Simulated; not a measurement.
# PH2+ (triplet): inputs that go wrong at angle H2–P1–H3 = 180.0°

3 inputs are run for PH2+ (triplet) as typed; the log has to tell whether the result can be used and what must change.

Program: an electronic-structure code, Gaussian basis. Level of theory: the settings change from run to run. These are calculated values, not measurements.

19 further runs of the same task are left out: 10 that didn't finish, 9 set aside as unsound or not needed.

## (1) The geometry

The geometry derives from a PBE0/def2-TZVP stationary point (not a proven minimum). One angle is set to the value named; bond lengths are kept.

3 atoms, charge 1, spin multiplicity 3.

Atoms are counted from 1 here; the program's logs count them from 0.

Bond lengths: P1–H2 1.416 Å, P1–H3 1.416 Å. Angles: H2–P1–H3 180.0°.

## (2) Try 1

The input, in.yaml:

```yaml
crystal:
  periodic: [false, false, false]
  atoms:
    - {symbol: P, position_ang: [0.000000, 0.000000, 0.000000]}
    - {symbol: H, position_ang: [0.000000, 0.000000, -1.416022]}
    - {symbol: H, position_ang: [0.000000, 0.000000, 1.416022]}
basis:
  gaussian: {orbitals: def2-mTZVP, fitting: {mean_field: def2-universal-jkfit}}
total_charge: 1
magnetization: {spin_polarized: false, initial_magnetization: 2}
hamiltonian: {pseudopotentials: {relativity: none}}
correlation: {method: afqmc, electrons: all}
```

Started as:

```sh
$ dft run in.yaml --threads 1 --pin off --events-out ev --progress --plain --max-ram 2393MiB
```

Output:

```text
Error: YAML parse error: error: line 12 column 23: unknown variant `afqmc`, expected one of mp2, rpa, ccsd, ccsd_t, bccd, bccd_t, ccsdt, ccsdt_q, ccsdt_q_b, ccsdtq, fci, sc_nevpt2, fic_nevpt4_sd, fic_mrcisd_q, fic_mrcisd_q_relaxed
  --> <input>:12:23
   |
10 | magnetization: {spin_polarized: false, initial_magnetization: 2}
11 | hamiltonian: {pseudopotentials: {relativity: none}}
12 | correlation: {method: afqmc, electrons: all}
   |                       ^ unknown variant `afqmc`, expected one of mp2, rpa, ccsd, ccsd_t, bccd, bccd_t, ccsdt, ccsdt_q, ccsdt_q_b, ccsdtq, fci, sc_nevpt2, fic_nevpt4_sd, fic_mrcisd_q, fic_mrcisd_q_relaxed
```

It took 0.03 s on 1 thread of Arm Neoverse V1, shared host.

**Diagnosis.** The run was refused. The method's name isn't one that the program knows. Cure: name one from the list in the message.

## (3) Try 2

The input, in.yaml:

```yaml
crystal:
  periodic: [false, false, false]
  atoms:
    - {symbol: P, position_ang: [0.000000, 0.000000, 0.000000]}
    - {symbol: H, position_ang: [0.000000, 0.000000, -1.416022]}
    - {symbol: H, position_ang: [0.000000, 0.000000, 1.416022]}
basis:
  gaussian: {orbitals: STO-3G}
total_charge: 1
magnetization: {spin_polarized: false, initial_magnetization: 2}
correlation: {method: sc_nevpt2, electrons: all, active_space: {window: {electrons: 40, orbitals: 30}}}
accuracy: high
```

The command is unchanged.

Output:

```text
Functional definition: HF
  name "HF"
  cite "Fock, Z. Phys. 61, 126 (1930) doi:10.1007/BF01340294"
  parent pbe
  exchange = exact_x
  correlation = 0
163 factors; integrals over basis functions are off by at most 9.6e-9 eV
mean field evaluation 1: about -9189.8051 eV, gradient 4.4e0 eV
mean field evaluation 2: about -9189.8000 eV, gradient 4.3e0 eV
mean field evaluation 4: about -9189.8908 eV, gradient 1.4e-1 eV
mean field evaluation 8: about -9189.8909 eV, gradient 4.6e-6 eV
mean field -9189.89085442 eV, -337.7222597680 hartree, gradient 2.5e-8 eV, S^2 2.000000; 0 other end points of the search recorded, 0 dependent functions left out
reference -9189.89085442 eV, -337.7222597680 hartree; 9, 7 occupied and 2, 4 virtual orbitals, 163 factors
Error: 40 electrons in 30 orbitals form no window around the highest filled level of the reference
```

It took 0.06 s on 1 thread of Arm Neoverse V1, shared host.

**Diagnosis.** The run stopped with an error. The active window can't be built from these electrons and orbitals. To mend it, choose counts that fit the spin, the electrons and the basis.

## (4) Try 3

The input, in.yaml:

```yaml
crystal:
  periodic: [false, false, false]
  atoms:
    - {symbol: P, position_ang: [0.000000, 0.000000, 0.000000]}
    - {symbol: H, position_ang: [0.000000, 0.000000, -1.416022]}
    - {symbol: H, position_ang: [0.000000, 0.000000, 1.416022]}
basis:
  gaussian: {orbitals: cc-pVDZ}
total_charge: 1
magnetization: {spin_polarized: false, initial_magnetization: 2}
correlation: {method: caspt2, electrons: valence}
```

The command is unchanged.

Output:

```text
Error: YAML parse error: error: line 11 column 23: unknown variant `caspt2`, expected one of mp2, rpa, ccsd, ccsd_t, bccd, bccd_t, ccsdt, ccsdt_q, ccsdt_q_b, ccsdtq, fci, sc_nevpt2, fic_nevpt4_sd, fic_mrcisd_q, fic_mrcisd_q_relaxed
  --> <input>:11:23
   |
 9 | total_charge: 1
10 | magnetization: {spin_polarized: false, initial_magnetization: 2}
11 | correlation: {method: caspt2, electrons: valence}
   |                       ^ unknown variant `caspt2`, expected one of mp2, rpa, ccsd, ccsd_t, bccd, bccd_t, ccsdt, ccsdt_q, ccsdt_q_b, ccsdtq, fci, sc_nevpt2, fic_nevpt4_sd, fic_mrcisd_q, fic_mrcisd_q_relaxed
```

Wall time 0.03 s (1 thread of Arm Neoverse V1, shared host).

**Diagnosis.** The run was refused. The method's name isn't one that the program knows. Fix: name one from the list in the message.

## (5) How the runs ended

```tsv
try	level	ended	cause	time
1	'afqmc'/def2-mTZVP	refused	the method's name isn't one that the program knows	0.03 s
2	NEVPT2(40,30)/STO-3G	stopped by an error	the active window can't be built from these electrons and orbitals	0.06 s
3	'caspt2'/cc-pVDZ	refused	the method's name isn't one that the program knows	0.03 s
```

2 refused, 1 stopped by an error.
